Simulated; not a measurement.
# CH₃N (triplet): PBE, BLYP, r2SCAN, B97M-V, PBE0, B3LYP over vertical spin and charge gaps, def2-QZVPP

Aim: run CH₃N (triplet) with these functionals over vertical spin and charge gaps, and hold them against the top wave-function level at the same points.

Method: def2-QZVPP, all electrons in the functionals; program: unnamed code, Gaussian basis.

The runs, in order: PBE, BLYP, r2SCAN, B97M-V, PBE0, B3LYP, at charge 0, triplet; charge 0, singlet; charge 0, quintet; charge 1, doublet; charge 1, quartet.

2 further runs of the same task are left out: 2 set aside as unsound or not needed.

## (1) What is computed

The geometry is a PBE0/def2-TZVP stationary point (not a proven minimum).

5 atoms, charge 0, spin multiplicity 3.

Atoms are counted from 1 here; the program's logs count them from 0.

Bond lengths: N1–C2 1.365 Å, N1–H3 1.025 Å, C2–H4 1.090 Å, C2–H5 1.090 Å. Angles: C2–N1–H3 114.1°, N1–C2–H4 116.9°, N1–C2–H5 116.9°, H4–C2–H5 116.6°.

No dispersion term is added; B97M-V holds VV10 nonlocal correlation. B3LYP takes the VWN-RPA correlation.

The geometry shown and the zero of energy belong to the point charge 0, triplet. The yardstick, UCCSD(T), and other wave-function levels (R restricted, U unrestricted, valence and pair active spaces) come from earlier runs.

## (2) PBE, charge 0, triplet

The input, in.yaml:

```yaml
crystal:
  periodic: [false, false, false]
  atoms:
    - {symbol: N, position_ang: [-0.136074, 0.000000, 0.665268]}
    - {symbol: C, position_ang: [0.113118, 0.000000, -0.676644]}
    - {symbol: H, position_ang: [0.707513, 0.000000, 1.248296]}
    - {symbol: H, position_ang: [-0.082257, 0.926855, -1.215074]}
    - {symbol: H, position_ang: [-0.082257, -0.926855, -1.215074]}
basis:
  gaussian: {orbitals: "def2-QZVPP.json"}
magnetization: {spin_polarized: true, initial_magnetization: 2}
hamiltonian: {xc: {name: PBE}}
output: {orbitals: {seedname: orbitals}}
```

Run with:

```bash
dft run in.yaml --threads 1 --pin off --events-out ev --progress --plain --max-ram 2393MiB
```

The program printed, shortened:

```text
Functional definition: PBE
  name "PBE"
  cite "Perdew, Burke & Ernzerhof, Phys. Rev. Lett. 77, 3865 (1996) doi:10.1103/PhysRevLett.77.3865"
  parent pbe
[...]
536 factors; their error is unknown
[...]
mean field -2570.19522400 eV, -94.4529323412 hartree, gradient 1.0e-5 eV, S^2 2.004181; 0 other end points of the search recorded, 0 dependent functions left out
reference -2570.19526376 eV, -94.4529338021 hartree; 9, 7 occupied and 195, 197 virtual orbitals, 536 factors
Total energy: -2570.19526376 eV, -94.4529338021 hartree
```

Run time: 3.5 s. Hardware: 1 thread of Arm Neoverse V1, shared host; peak memory 0.27 GiB.

From the report: ⟨S²⟩ of the determinant 2.004 (pure triplet: 2.00).

## (3) PBE, charge 0, singlet

in.yaml: that of step 2 with these lines changed.

```diff
@@ -10,3 +10,3 @@
   gaussian: {orbitals: "def2-QZVPP.json"}
-magnetization: {spin_polarized: true, initial_magnetization: 2}
+magnetization: {spin_polarized: true, initial_magnetization: 0}
 hamiltonian: {xc: {name: PBE}}
```

Launched as before.

The program printed, shortened:

```text
Functional definition: PBE
  name "PBE"
  cite "Perdew, Burke & Ernzerhof, Phys. Rev. Lett. 77, 3865 (1996) doi:10.1103/PhysRevLett.77.3865"
  parent pbe
[...]
536 factors; their error is unknown
[...]
mean field -2570.54681786 eV, -94.4658531772 hartree, gradient 1.1e-5 eV, S^2 0.168150; 12 other end points of the search recorded, 0 dependent functions left out
reference -2570.54685330 eV, -94.4658544797 hartree; 8, 8 occupied and 196, 196 virtual orbitals, 536 factors
Total energy: -2570.54685330 eV, -94.4658544797 hartree
```

It took 17 s on 1 thread of Arm Neoverse V1, shared host; peak memory 0.31 GiB.

From the report: ⟨S²⟩ of the determinant 0.168 (pure singlet: 0.00).

From charge 0, triplet: -0.352 eV.

## (4) PBE, charge 0, quintet

in.yaml: that of step 3 with these lines changed.

```diff
@@ -10,3 +10,3 @@
   gaussian: {orbitals: "def2-QZVPP.json"}
-magnetization: {spin_polarized: true, initial_magnetization: 0}
+magnetization: {spin_polarized: true, initial_magnetization: 4}
 hamiltonian: {xc: {name: PBE}}
```

Same command.

The program printed, shortened:

```text
Functional definition: PBE
  name "PBE"
  cite "Perdew, Burke & Ernzerhof, Phys. Rev. Lett. 77, 3865 (1996) doi:10.1103/PhysRevLett.77.3865"
  parent pbe
[...]
536 factors; their error is unknown
[...]
mean field -2561.84369941 eV, -94.1460194732 hartree, gradient 3.3e-5 eV, S^2 6.004314; 6 other end points of the search recorded, 0 dependent functions left out
reference -2561.84374216 eV, -94.1460210445 hartree; 10, 6 occupied and 194, 198 virtual orbitals, 536 factors
Total energy: -2561.84374216 eV, -94.1460210445 hartree
```

It took 15 s on 1 thread of Arm Neoverse V1, shared host; peak memory 0.34 GiB.

From the report: ⟨S²⟩ of the determinant 6.004 (pure quintet: 6.00).

From charge 0, triplet: +8.352 eV.

## (5) PBE, charge 1, doublet

in.yaml: that of step 4 with these lines changed.

```diff
@@ -10,3 +10,4 @@
   gaussian: {orbitals: "def2-QZVPP.json"}
-magnetization: {spin_polarized: true, initial_magnetization: 4}
+total_charge: 1
+magnetization: {spin_polarized: true, initial_magnetization: 1}
 hamiltonian: {xc: {name: PBE}}
```

The command is unchanged.

The program printed, shortened:

```text
Functional definition: PBE
  name "PBE"
  cite "Perdew, Burke & Ernzerhof, Phys. Rev. Lett. 77, 3865 (1996) doi:10.1103/PhysRevLett.77.3865"
  parent pbe
[...]
536 factors; their error is unknown
[...]
mean field -2562.00866983 eV, -94.1520820246 hartree, gradient 5.0e-5 eV, S^2 0.763621; 0 other end points of the search recorded, 0 dependent functions left out
reference -2562.00870037 eV, -94.1520831467 hartree; 8, 7 occupied and 196, 197 virtual orbitals, 536 factors
Total energy: -2562.00870037 eV, -94.1520831467 hartree
```

It took 4.3 s on 1 thread of Arm Neoverse V1, shared host; peak memory 0.27 GiB.

From the report: ⟨S²⟩ of the determinant 0.764 (pure doublet: 0.75).

From charge 0, triplet: +8.187 eV.

## (6) PBE, charge 1, quartet

in.yaml: that of step 5 with these lines changed.

```diff
@@ -11,3 +11,3 @@
 total_charge: 1
-magnetization: {spin_polarized: true, initial_magnetization: 1}
+magnetization: {spin_polarized: true, initial_magnetization: 3}
 hamiltonian: {xc: {name: PBE}}
```

Same command.

The program printed, shortened:

```text
Functional definition: PBE
  name "PBE"
  cite "Perdew, Burke & Ernzerhof, Phys. Rev. Lett. 77, 3865 (1996) doi:10.1103/PhysRevLett.77.3865"
  parent pbe
[...]
536 factors; their error is unknown
[...]
mean field -2558.13947899 eV, -94.0098918836 hartree, gradient 4.4e-5 eV, S^2 3.754838; 0 other end points of the search recorded, 0 dependent functions left out
reference -2558.13951438 eV, -94.0098931843 hartree; 9, 6 occupied and 195, 198 virtual orbitals, 536 factors
Total energy: -2558.13951438 eV, -94.0098931843 hartree
```

It took 3.9 s on 1 thread of Arm Neoverse V1, shared host; peak memory 0.27 GiB.

From the report: ⟨S²⟩ of the determinant 3.755 (pure quartet: 3.75).

From charge 0, triplet: +12.056 eV.

## (7) BLYP, charge 0, triplet

in.yaml: that of step 6 with these lines changed.

```diff
@@ -10,5 +10,3 @@
   gaussian: {orbitals: "def2-QZVPP.json"}
-total_charge: 1
-magnetization: {spin_polarized: true, initial_magnetization: 3}
-hamiltonian: {xc: {name: PBE}}
-output: {orbitals: {seedname: orbitals}}
+magnetization: {spin_polarized: true, initial_magnetization: 2}
+hamiltonian: {xc: {name: BLYP}}
```

Launched as before.

The program printed, shortened:

```text
Functional definition: BLYP
  name "BLYP"
  cite "Becke, Phys. Rev. A 38, 3098 (1988) doi:10.1103/PhysRevA.38.3098"
  cite "Lee, Yang & Parr, Phys. Rev. B 37, 785 (1988) doi:10.1103/PhysRevB.37.785"
[...]
536 factors; their error is unknown
[...]
mean field -2572.62984227 eV, -94.5424029124 hartree, gradient 9.0e-6 eV, S^2 2.004152; 0 other end points of the search recorded, 0 dependent functions left out
reference -2572.63013254 eV, -94.5424135794 hartree; 9, 7 occupied and 195, 197 virtual orbitals, 536 factors
Total energy: -2572.63013254 eV, -94.5424135794 hartree
```

It took 3.7 s on 1 thread of Arm Neoverse V1, shared host; peak memory 0.27 GiB.

From the report: ⟨S²⟩ of the determinant 2.004 (pure triplet: 2.00).

## (8) BLYP, charge 0, singlet

in.yaml: that of step 7 with these lines changed.

```diff
@@ -10,3 +10,3 @@
   gaussian: {orbitals: "def2-QZVPP.json"}
-magnetization: {spin_polarized: true, initial_magnetization: 2}
+magnetization: {spin_polarized: true, initial_magnetization: 0}
 hamiltonian: {xc: {name: BLYP}}
```

The command is unchanged.

The program printed, shortened:

```text
Functional definition: BLYP
  name "BLYP"
  cite "Becke, Phys. Rev. A 38, 3098 (1988) doi:10.1103/PhysRevA.38.3098"
  cite "Lee, Yang & Parr, Phys. Rev. B 37, 785 (1988) doi:10.1103/PhysRevB.37.785"
[...]
536 factors; their error is unknown
[...]
mean field -2573.04434462 eV, -94.5576355927 hartree, gradient 2.1e-6 eV, S^2 0.130593; 12 other end points of the search recorded, 0 dependent functions left out
reference -2573.04462730 eV, -94.5576459811 hartree; 8, 8 occupied and 196, 196 virtual orbitals, 536 factors
Total energy: -2573.04462730 eV, -94.5576459811 hartree
```

It took 20 s on 1 thread of Arm Neoverse V1, shared host; peak memory 0.31 GiB.

From the report: ⟨S²⟩ of the determinant 0.131 (pure singlet: 0.00).

From charge 0, triplet: -0.414 eV.

## (9) BLYP, charge 0, quintet

in.yaml: that of step 8 with these lines changed.

```diff
@@ -10,3 +10,3 @@
   gaussian: {orbitals: "def2-QZVPP.json"}
-magnetization: {spin_polarized: true, initial_magnetization: 0}
+magnetization: {spin_polarized: true, initial_magnetization: 4}
 hamiltonian: {xc: {name: BLYP}}
```

Same command.

The program printed, shortened:

```text
Functional definition: BLYP
  name "BLYP"
  cite "Becke, Phys. Rev. A 38, 3098 (1988) doi:10.1103/PhysRevA.38.3098"
  cite "Lee, Yang & Parr, Phys. Rev. B 37, 785 (1988) doi:10.1103/PhysRevB.37.785"
[...]
536 factors; their error is unknown
[...]
mean field -2564.16598711 eV, -94.2313619723 hartree, gradient 1.5e-5 eV, S^2 6.003990; 6 other end points of the search recorded, 0 dependent functions left out
reference -2564.16629226 eV, -94.2313731861 hartree; 10, 6 occupied and 194, 198 virtual orbitals, 536 factors
Total energy: -2564.16629226 eV, -94.2313731861 hartree
```

It took 15 s on 1 thread of Arm Neoverse V1, shared host; peak memory 0.34 GiB.

From the report: ⟨S²⟩ of the determinant 6.004 (pure quintet: 6.00).

From charge 0, triplet: +8.464 eV.

## (10) BLYP, charge 1, doublet

in.yaml: that of step 9 with these lines changed.

```diff
@@ -10,3 +10,4 @@
   gaussian: {orbitals: "def2-QZVPP.json"}
-magnetization: {spin_polarized: true, initial_magnetization: 4}
+total_charge: 1
+magnetization: {spin_polarized: true, initial_magnetization: 1}
 hamiltonian: {xc: {name: BLYP}}
```

Launched as before.

The program printed, shortened:

```text
Functional definition: BLYP
  name "BLYP"
  cite "Becke, Phys. Rev. A 38, 3098 (1988) doi:10.1103/PhysRevA.38.3098"
  cite "Lee, Yang & Parr, Phys. Rev. B 37, 785 (1988) doi:10.1103/PhysRevB.37.785"
[...]
536 factors; their error is unknown
[...]
mean field -2564.57538364 eV, -94.2464070170 hartree, gradient 1.8e-5 eV, S^2 0.761814; 0 other end points of the search recorded, 0 dependent functions left out
reference -2564.57562202 eV, -94.2464157775 hartree; 8, 7 occupied and 196, 197 virtual orbitals, 536 factors
Total energy: -2564.57562202 eV, -94.2464157775 hartree
```

It took 4.7 s on 1 thread of Arm Neoverse V1, shared host; peak memory 0.27 GiB.

From the report: ⟨S²⟩ of the determinant 0.762 (pure doublet: 0.75).

From charge 0, triplet: +8.055 eV.

## (11) BLYP, charge 1, quartet

in.yaml: that of step 10 with these lines changed.

```diff
@@ -11,3 +11,3 @@
 total_charge: 1
-magnetization: {spin_polarized: true, initial_magnetization: 1}
+magnetization: {spin_polarized: true, initial_magnetization: 3}
 hamiltonian: {xc: {name: BLYP}}
```

Launched as before.

The program printed, shortened:

```text
Functional definition: BLYP
  name "BLYP"
  cite "Becke, Phys. Rev. A 38, 3098 (1988) doi:10.1103/PhysRevA.38.3098"
  cite "Lee, Yang & Parr, Phys. Rev. B 37, 785 (1988) doi:10.1103/PhysRevB.37.785"
[...]
536 factors; their error is unknown
[...]
mean field -2560.57800677 eV, -94.0995061268 hartree, gradient 4.9e-5 eV, S^2 3.754346; 0 other end points of the search recorded, 0 dependent functions left out
reference -2560.57825951 eV, -94.0995154147 hartree; 9, 6 occupied and 195, 198 virtual orbitals, 536 factors
Total energy: -2560.57825951 eV, -94.0995154147 hartree
```

Wall time 4.2 s (1 thread of Arm Neoverse V1, shared host); peak memory 0.27 GiB.

From the report: ⟨S²⟩ of the determinant 3.754 (pure quartet: 3.75).

From charge 0, triplet: +12.052 eV.

## (12) r2SCAN, charge 0, triplet

in.yaml: that of step 11 with these lines changed.

```diff
@@ -10,4 +10,3 @@
   gaussian: {orbitals: "def2-QZVPP.json"}
-total_charge: 1
-magnetization: {spin_polarized: true, initial_magnetization: 3}
-hamiltonian: {xc: {name: BLYP}}
+magnetization: {spin_polarized: true, initial_magnetization: 2}
+hamiltonian: {xc: {name: r2SCAN}}
```

The command is unchanged.

The program printed, shortened:

```text
Functional definition: r2SCAN
  name "r2SCAN"
  cite "Furness, Kaplan, Ning, Perdew & Sun, J. Phys. Chem. Lett. 11, 8208 (2020) doi:10.1021/acs.jpclett.0c02405"
  cite "Furness, Kaplan, Ning, Perdew & Sun, J. Phys. Chem. Lett. 11, 9248 (2020) doi:10.1021/acs.jpclett.0c03077"
  parent r2scan
[...]
536 factors; their error is unknown
[...]
mean field -2572.10147697 eV, -94.5229858456 hartree, gradient 6.3e-5 eV, S^2 2.009536; 0 other end points of the search recorded, 0 dependent functions left out
reference -2572.10149044 eV, -94.5229863406 hartree; 9, 7 occupied and 195, 197 virtual orbitals, 536 factors
Total energy: -2572.10149044 eV, -94.5229863406 hartree
```

It took 6.5 s on 1 thread of Arm Neoverse V1, shared host; peak memory 0.3 GiB.

From the report: ⟨S²⟩ of the determinant 2.010 (pure triplet: 2.00).

## (13) r2SCAN, charge 0, singlet

in.yaml: that of step 12 with these lines changed.

```diff
@@ -10,3 +10,3 @@
   gaussian: {orbitals: "def2-QZVPP.json"}
-magnetization: {spin_polarized: true, initial_magnetization: 2}
+magnetization: {spin_polarized: true, initial_magnetization: 0}
 hamiltonian: {xc: {name: r2SCAN}}
```

The command is unchanged.

The program printed, shortened:

```text
Functional definition: r2SCAN
  name "r2SCAN"
  cite "Furness, Kaplan, Ning, Perdew & Sun, J. Phys. Chem. Lett. 11, 8208 (2020) doi:10.1021/acs.jpclett.0c02405"
  cite "Furness, Kaplan, Ning, Perdew & Sun, J. Phys. Chem. Lett. 11, 9248 (2020) doi:10.1021/acs.jpclett.0c03077"
  parent r2scan
[...]
536 factors; their error is unknown
[...]
mean field -2572.07968604 eV, -94.5221850437 hartree, gradient 2.1e-5 eV, S^2 0.190753; 11 other end points of the search recorded, 0 dependent functions left out
reference -2572.07969928 eV, -94.5221855301 hartree; 8, 8 occupied and 196, 196 virtual orbitals, 536 factors
Total energy: -2572.07969928 eV, -94.5221855301 hartree
```

Wall time 44 s (1 thread of Arm Neoverse V1, shared host); peak memory 0.42 GiB.

From the report: ⟨S²⟩ of the determinant 0.191 (pure singlet: 0.00).

From charge 0, triplet: +0.022 eV.

## (14) r2SCAN, charge 0, quintet

in.yaml: that of step 13 with these lines changed.

```diff
@@ -10,3 +10,3 @@
   gaussian: {orbitals: "def2-QZVPP.json"}
-magnetization: {spin_polarized: true, initial_magnetization: 0}
+magnetization: {spin_polarized: true, initial_magnetization: 4}
 hamiltonian: {xc: {name: r2SCAN}}
```

Launched as before.

The program printed, shortened:

```text
Functional definition: r2SCAN
  name "r2SCAN"
  cite "Furness, Kaplan, Ning, Perdew & Sun, J. Phys. Chem. Lett. 11, 8208 (2020) doi:10.1021/acs.jpclett.0c02405"
  cite "Furness, Kaplan, Ning, Perdew & Sun, J. Phys. Chem. Lett. 11, 9248 (2020) doi:10.1021/acs.jpclett.0c03077"
  parent r2scan
[...]
536 factors; their error is unknown
[...]
mean field -2563.86852258 eV, -94.2204303524 hartree, gradient 3.4e-5 eV, S^2 6.009026; 1 other end points of the search recorded, 0 dependent functions left out
reference -2563.86853643 eV, -94.2204308612 hartree; 10, 6 occupied and 194, 198 virtual orbitals, 536 factors
Total energy: -2563.86853643 eV, -94.2204308612 hartree
```

Run time: 12 s. Hardware: 1 thread of Arm Neoverse V1, shared host; peak memory 0.3 GiB.

From the report: ⟨S²⟩ of the determinant 6.009 (pure quintet: 6.00).

From charge 0, triplet: +8.233 eV.

## (15) r2SCAN, charge 1, doublet

in.yaml: that of step 14 with these lines changed.

```diff
@@ -10,3 +10,4 @@
   gaussian: {orbitals: "def2-QZVPP.json"}
-magnetization: {spin_polarized: true, initial_magnetization: 4}
+total_charge: 1
+magnetization: {spin_polarized: true, initial_magnetization: 1}
 hamiltonian: {xc: {name: r2SCAN}}
```

Same command.

The program printed, shortened:

```text
Functional definition: r2SCAN
  name "r2SCAN"
  cite "Furness, Kaplan, Ning, Perdew & Sun, J. Phys. Chem. Lett. 11, 8208 (2020) doi:10.1021/acs.jpclett.0c02405"
  cite "Furness, Kaplan, Ning, Perdew & Sun, J. Phys. Chem. Lett. 11, 9248 (2020) doi:10.1021/acs.jpclett.0c03077"
  parent r2scan
[...]
536 factors; their error is unknown
[...]
mean field -2563.76559070 eV, -94.2166476757 hartree, gradient 4.6e-5 eV, S^2 0.781703; 0 other end points of the search recorded, 0 dependent functions left out
reference -2563.76560048 eV, -94.2166480351 hartree; 8, 7 occupied and 196, 197 virtual orbitals, 536 factors
Total energy: -2563.76560048 eV, -94.2166480351 hartree
```

It took 7.5 s on 1 thread of Arm Neoverse V1, shared host; peak memory 0.3 GiB.

From the report: ⟨S²⟩ of the determinant 0.782 (pure doublet: 0.75).

From charge 0, triplet: +8.336 eV.

## (16) r2SCAN, charge 1, quartet

in.yaml: that of step 15 with these lines changed.

```diff
@@ -11,3 +11,3 @@
 total_charge: 1
-magnetization: {spin_polarized: true, initial_magnetization: 1}
+magnetization: {spin_polarized: true, initial_magnetization: 3}
 hamiltonian: {xc: {name: r2SCAN}}
```

The command is unchanged.

The program printed, shortened:

```text
Functional definition: r2SCAN
  name "r2SCAN"
  cite "Furness, Kaplan, Ning, Perdew & Sun, J. Phys. Chem. Lett. 11, 8208 (2020) doi:10.1021/acs.jpclett.0c02405"
  cite "Furness, Kaplan, Ning, Perdew & Sun, J. Phys. Chem. Lett. 11, 9248 (2020) doi:10.1021/acs.jpclett.0c03077"
  parent r2scan
[...]
536 factors; their error is unknown
[...]
mean field -2560.23927521 eV, -94.0870579714 hartree, gradient 7.5e-5 eV, S^2 3.759894; 0 other end points of the search recorded, 0 dependent functions left out
reference -2560.23928664 eV, -94.0870583915 hartree; 9, 6 occupied and 195, 198 virtual orbitals, 536 factors
Total energy: -2560.23928664 eV, -94.0870583915 hartree
```

Wall time 7 s (1 thread of Arm Neoverse V1, shared host); peak memory 0.3 GiB.

From the report: ⟨S²⟩ of the determinant 3.760 (pure quartet: 3.75).

From charge 0, triplet: +11.862 eV.

## (17) B97M-V, charge 0, triplet

in.yaml: that of step 16 with these lines changed.

```diff
@@ -10,4 +10,3 @@
   gaussian: {orbitals: "def2-QZVPP.json"}
-total_charge: 1
-magnetization: {spin_polarized: true, initial_magnetization: 3}
-hamiltonian: {xc: {name: r2SCAN}}
+magnetization: {spin_polarized: true, initial_magnetization: 2}
+hamiltonian: {xc: {name: B97M-V}}
```

Launched as before.

The program printed, shortened:

```text
Functional definition: B97M-V
  name "B97M-V"
  cite "Mardirossian & Head-Gordon, J. Chem. Phys. 142, 074111 (2015) doi:10.1063/1.4907719"
  cite "Becke, J. Chem. Phys. 107, 8554 (1997) doi:10.1063/1.475007"
  cite "Vydrov & Van Voorhis, J. Chem. Phys. 133, 244103 (2010) doi:10.1063/1.3521275"
  # Of w^i u^j: cxij and so on, Table III.
[...]
  gx(w, u) = cx00 + cx01*u + cx02*u^2 + (cx10 + cx11*u)*w
[...]
  gos(w, u) = cos00 + cos01*u + cos03*u^3 + cos10*w + cos32*w^3*u^2
[...]
      + integral(e_c_pw_mod_opposite_spin*gos(b97_w_opposite, b97_u_opposite)) + vv10(b, c)
536 factors; their error is unknown
[...]
mean field -2573.17958411 eV, -94.5626055522 hartree, gradient 2.2e-5 eV, S^2 2.007831; 0 other end points of the search recorded, 0 dependent functions left out
reference -2573.17963841 eV, -94.5626075478 hartree; 9, 7 occupied and 195, 197 virtual orbitals, 536 factors
Total energy: -2573.17963841 eV, -94.5626075478 hartree
```

Run time: 12 s. Hardware: 1 thread of Arm Neoverse V1, shared host; peak memory 0.35 GiB.

From the report: ⟨S²⟩ of the determinant 2.008 (pure triplet: 2.00).

## (18) B97M-V, charge 0, singlet

in.yaml: that of step 17 with these lines changed.

```diff
@@ -10,3 +10,3 @@
   gaussian: {orbitals: "def2-QZVPP.json"}
-magnetization: {spin_polarized: true, initial_magnetization: 2}
+magnetization: {spin_polarized: true, initial_magnetization: 0}
 hamiltonian: {xc: {name: B97M-V}}
```

Launched as before.

The program printed, shortened:

```text
Functional definition: B97M-V
  name "B97M-V"
  cite "Mardirossian & Head-Gordon, J. Chem. Phys. 142, 074111 (2015) doi:10.1063/1.4907719"
  cite "Becke, J. Chem. Phys. 107, 8554 (1997) doi:10.1063/1.475007"
  cite "Vydrov & Van Voorhis, J. Chem. Phys. 133, 244103 (2010) doi:10.1063/1.3521275"
  # Of w^i u^j: cxij and so on, Table III.
[...]
  gx(w, u) = cx00 + cx01*u + cx02*u^2 + (cx10 + cx11*u)*w
[...]
  gos(w, u) = cos00 + cos01*u + cos03*u^3 + cos10*w + cos32*w^3*u^2
[...]
      + integral(e_c_pw_mod_opposite_spin*gos(b97_w_opposite, b97_u_opposite)) + vv10(b, c)
536 factors; their error is unknown
[...]
mean field -2573.34001116 eV, -94.5685011376 hartree, gradient 7.9e-6 eV, S^2 0.000000; 8 other end points of the search recorded, 0 dependent functions left out
reference -2573.34006383 eV, -94.5685030732 hartree; 8, 8 occupied and 196, 196 virtual orbitals, 536 factors
Total energy: -2573.34006383 eV, -94.5685030732 hartree
```

It took 62 s on 1 thread of Arm Neoverse V1, shared host; peak memory 0.45 GiB.

From the report: ⟨S²⟩ of the determinant 0.000 (pure singlet: 0.00).

From charge 0, triplet: -0.160 eV.

(Continued in part 2 of 2.)
